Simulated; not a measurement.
**BNH (sextet): inputs that go wrong**

3 inputs are run for BNH (sextet) as typed; the log has to tell whether the result can be used and what must change.

Computed with an electronic-structure code, Gaussian basis. Level: the settings change from run to run.

22 further runs of the same task are left out: 1 for a mislabelled method, 7 that didn't finish, 14 set aside as unsound or not needed.

**1. What is computed**

The geometry is a PBE0/def2-TZVP stationary point (not a proven minimum) of the parent state, kept for this charge and spin.

3 atoms, charge 0, spin multiplicity 6.

Atoms are counted from 1 here; the program's logs count them from 0.

Bond lengths: B1–N2 1.465 Å, N2–H3 1.030 Å. Angles: B1–N2–H3 111.7°.

**2. Attempt 1**

File in.yaml:

```yaml
crystal:
  periodic: [false, false, false]
  atoms:
    - {symbol: B, position_ang: [0.000000, 0.079752, 0.863775]}
    - {symbol: N, position_ang: [0.000000, -0.117617, -0.587927]}
    - {symbol: H, position_ang: [0.000000, 0.779045, -1.094669]}
basis:
  gaussian: {orbitals: cc-pVDZ}
magnetization: {spin_polarized: false, initial_magnetization: 6}
correlation: {method: fic_mrcisd_q_relaxed, electrons: outside_noble_gas, active_space: {window: {electrons: 5, orbitals: 6}}}
```

Launch:

```bash
$ dft run in.yaml --threads 1 --pin off --events-out ev --progress --plain --max-ram 2393MiB
```

The log of the run:

```text
Error: a molecule whose nuclei and cores have a total charge of 13 cannot have a net charge of 0 together with 6 unpaired electrons
```

Run time: 0.03 s. Hardware: 1 thread of AMD EPYC 7B13, shared host.

What is wrong: The run was refused. The number of unpaired electrons doesn't fit the electron count. Cure: make charge and initial_magnetization agree.

**3. Attempt 2**

File in.yaml:

```yaml
crystal:
  periodic: [false, false, false]
  atoms:
    - {symbol: B, position_ang: [0.000000, 0.079752, 0.863775]}
    - {symbol: N, position_ang: [0.000000, -0.117617, -0.587927]}
    - {symbol: H, position_ang: [0.000000, 0.779045, -1.094669]}
basis:
  gaussian: {orbitals: cc-pVDZ}
magnetization: {spin_polarized: false, initial_magnetization: 5}
correlation: {method: CCSDT(Q), electrons: valence}
```

Same command.

The log of the run:

```text
Error: YAML parse error: error: line 10 column 23: unknown variant `CCSDT(Q)`, expected one of mp2, rpa, ccsd, ccsd_t, bccd, bccd_t, ccsdt, ccsdt_q, ccsdt_q_b, ccsdtq, fci, sc_nevpt2, fic_nevpt4_sd, fic_mrcisd_q, fic_mrcisd_q_relaxed
  --> <input>:10:23
   |
 8 |   gaussian: {orbitals: cc-pVDZ}
 9 | magnetization: {spin_polarized: false, initial_magnetization: 5}
10 | correlation: {method: CCSDT(Q), electrons: valence}
   |                       ^ unknown variant `CCSDT(Q)`, expected one of mp2, rpa, ccsd, ccsd_t, bccd, bccd_t, ccsdt, ccsdt_q, ccsdt_q_b, ccsdtq, fci, sc_nevpt2, fic_nevpt4_sd, fic_mrcisd_q, fic_mrcisd_q_relaxed
```

Wall time 0.03 s (1 thread of AMD EPYC 7B13, shared host).

**Diagnosis.** The run was refused. The method's name isn't one that the program knows. Cure: name one from the list in the message.

**4. Attempt 3**

File in.yaml:

```yaml
crystal:
  periodic: [false, false, false]
  atoms:
    - {symbol: B, position_ang: [0.000000, 0.079752, 0.863775]}
    - {symbol: N, position_ang: [0.000000, -0.117617, -0.587927]}
    - {symbol: H, position_ang: [0.000000, 0.779045, -1.094669]}
basis:
  gaussian: {orbitals: 6-31G}
magnetization: {spin_polarized: false, initial_magnetization: 5}
correlation: {method: sc_nevpt2, electrons: outside_noble_gas, active_space: {window: {electrons: 7, orbitals: 7}, states: [{multiplicity: 6, irrep: 12, weights: [1]}]}}
```

The command is unchanged.

The log of the run:

```text
Functional definition: HF
  name "HF"
  cite "Fock, Z. Phys. 61, 126 (1930) doi:10.1007/BF01340294"
  parent pbe
  exchange = exact_x
  correlation = 0
the irreps are read with x along [0.000, 1.000, 0.000], y along [0.000, 0.000, 1.000] and z along [1.000, 0.000, 0.000] of the geometry given
466 factors; integrals over basis functions are off by at most 6.8e-8 eV
mean field evaluation 1: about -2155.7933 eV, gradient 2.1e1 eV
mean field evaluation 2: about -2155.7960 eV, gradient 2.1e1 eV
mean field evaluation 4: about -2159.0463 eV, gradient 1.8e0 eV
mean field evaluation 8: about -2159.0927 eV, gradient 1.5e-3 eV
mean field -2159.09268600 eV, -79.3451927250 hartree, gradient 6.8e-6 eV, S^2 8.750000; 0 other end points of the search recorded, 0 dependent functions left out
reference -2159.09268600 eV, -79.3451927250 hartree; 9, 4 occupied and 11, 16 virtual orbitals, 466 factors
Error: the irrep 12 is not accepted for these orbitals, which take A', A'', or 1 to 2
```

It took 0.15 s on 1 thread of AMD EPYC 7B13, shared host.

Diagnosis: The run stopped with an error. The symmetry label isn't in the molecule's group. To mend it, name an irrep that the log lists.

**5. Summary**

```
attempt                           level                ended                                                            cause    time
      1  MRCISD+Q(relaxed)(5,6)/cc-pVDZ              refused  the number of unpaired electrons doesn't fit the electron count  0.03 s
      2              'CCSDT(Q)'/cc-pVDZ              refused               the method's name isn't one that the program knows  0.03 s
      3               NEVPT2(7,7)/6-31G  stopped by an error                 the symmetry label isn't in the molecule's group  0.15 s
```

2 refused, 1 stopped by an error.
